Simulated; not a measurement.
**TiPbO3, first-principles data**

TiPbO₃:
```cif
data_O3PbTi
_chemical_formula_sum 'Pb1 Ti1 O3'
_space_group_name_H-M_alt 'Pm-3m'
_space_group_IT_number 221
_space_group_name_Hall '-P 4 2 3'
_cell_length_a 3.91928
_cell_length_b 3.91928
_cell_length_c 3.91928
_cell_angle_alpha 90.000
_cell_angle_beta 90.000
_cell_angle_gamma 90.000
loop_
_atom_site_label
_atom_site_type_symbol
_atom_site_symmetry_multiplicity
_atom_site_Wyckoff_symbol
_atom_site_fract_x
_atom_site_fract_y
_atom_site_fract_z
_atom_site_occupancy
Pb1 Pb 1 a 0.00000 0.00000 0.00000 1
Ti1 Ti 1 b 0.50000 0.50000 0.50000 1
O1 O 3 c 0.00000 0.50000 0.50000 1
```

Space group Pm-3m (No. 221), cubic perovskite; conventional cell a = b = c = 3.9193 Å, α = β = γ = 90.00°.

Method: PBEsol (plane waves, PAW). The cell and atoms are relaxed at this level. Other levels are named where they apply.

Cell and energy:

| Quantity | Value |
|---|---|
| Volume per atom | 12.04 Å³ |
| Density | 8.36 g/cm³ |
| Formation energy from the elements (no fitted shifts) | -2.32 eV/atom |

Electronic structure:

| Item | Value |
|---|---|
| Band gap | 1.57 eV (smallest direct gap 1.57 eV) |
| Valence-band maximum | at X |
| Conduction-band minimum | at Γ |
| Electron effective mass, band 1 of 3 at the edge | 0.95 along [110], 0.72 along [111] (mₑ) |
| Electron effective mass, band 2 of 3 at the edge | 0.44 along [100], 0.80 along [110], 0.63 along [111] (mₑ) |
| Electron effective mass, band 3 of 3 at the edge | 0.44 along [100], 0.44 along [110], 0.63 along [111] (mₑ) |
| Electron effective mass with spin–orbit coupling, band 1 of 2 at the edge | 1.3 along [100], 0.87 along [110], 0.69 along [111] (mₑ) |
| Electron effective mass with spin–orbit coupling, band 2 of 2 at the edge | 0.44 along [100], 0.53 along [110], 0.63 along [111] (mₑ) |
| Hole effective mass | 0.22, 0.74, 0.74 mₑ (principal values) |
| Hole effective mass with spin–orbit coupling | 0.21, 0.73, 0.73 mₑ (principal values) |
| HSE06 gap on the PBEsol cell | 2.70 eV |
| Gap with spin–orbit coupling | 1.53 eV |

Mechanics:

| Property | Result |
|---|---|
| Bulk modulus (Birch–Murnaghan fit) | 190 GPa |
| Pressure derivative B′ | 4.4 |
| Elastic constants (relaxed ions, GPa) | C11 = 318, C12 = 127, C44 = 101 |
| Mechanical stability | stable (all eigenvalues of C positive) |
| Hill bulk and shear moduli | 191 and 98.9 GPa |
| Young's modulus | 253 GPa |
| Poisson's ratio | 0.28 |
| Debye temperature from the elastic constants | 498 K |

Dielectric response:

| Property | Value |
|---|---|
| Electronic dielectric constant ε∞ (DFPT) | 8.60 |
| Born charges (a third of the trace) | Pb +3.90, Ti +7.21, O -3.70 e |

Measured values beside these (the calculation is for a static lattice, so differences also hold thermal and zero-point effects unless the basis says static lattice):

```tsv
quantity	measured	PBEsol	basis and source
a (Å)	3.930	3.919	0 K or low temperature; 0 K; cubic phase extrapolated to 0 K; as given in D. I. Bilc, R. Orlando, R. Shaltaf et al., Physical Review B (2008), arXiv:0805.0753
```

This is a known high-temperature phase of the composition, computed here at zero pressure and temperature. The cell was relaxed with PBEsol under the symmetry of its start; whether a distortion lowers the energy is not shown. No spin polarisation was allowed. The references are the lowest solids computed at this level, not always the standard phases (solids in place of the gases). Spin–orbit coupling is left out wherever it is not named.

Potentials: the later of the program's two PAW sets.
